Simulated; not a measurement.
In the unnamed program at the PBEsol level (PAW), ZnSiP$_{2}$ in the chalcopyrite structure (I-42d) relaxes to a = 5.353 Å, c = 10.446 Å. Zn has 4 nearest neighbours from 2.35 Å (tetrahedral); Si has 4 nearest neighbours from 2.25 Å (tetrahedral); P has 4 nearest neighbours from 2.25 Å (tetrahedral). Its formation energy from the elements is -31 kJ/mol of atoms, with no fitted shifts.

The Kohn–Sham gap is 1.16 eV (direct). The valence maximum lies at Γ and the conduction minimum at Γ. HSE06 on the same cell gives 1.95 eV. The electron mass is 0.25, 0.25, 1.4 mₑ (principal values). The hole mass is 0.16, 0.37, 0.37 mₑ (principal values).

The bulk modulus is 92.5 GPa.

Measured, for comparison: gap (eV) 2.10 [single crystal, optical; temperature not stated; as given in Aaron D. Martinez, Emily L. Warren, Prashun Gorai et al., Energy & Environmental Science (2015), arXiv:1506.05371] against 1.16; HSE06 1.95; a (Å) 5.399 [room temperature; 293 K; as given in Aaron D. Martinez, Emily L. Warren, Prashun Gorai et al., Energy & Environmental Science (2015), arXiv:1506.05371] against 5.353; c (Å) 10.450 [room temperature; 293 K; as given in Aaron D. Martinez, Emily L. Warren, Prashun Gorai et al., Energy & Environmental Science (2015), arXiv:1506.05371] against 10.446. The calculation is for a static lattice.

The cell was relaxed with PBEsol under the symmetry of its start. The references are the lowest solids computed at this level, not always the standard phases.

Potentials: the later of the program's two PAW sets.
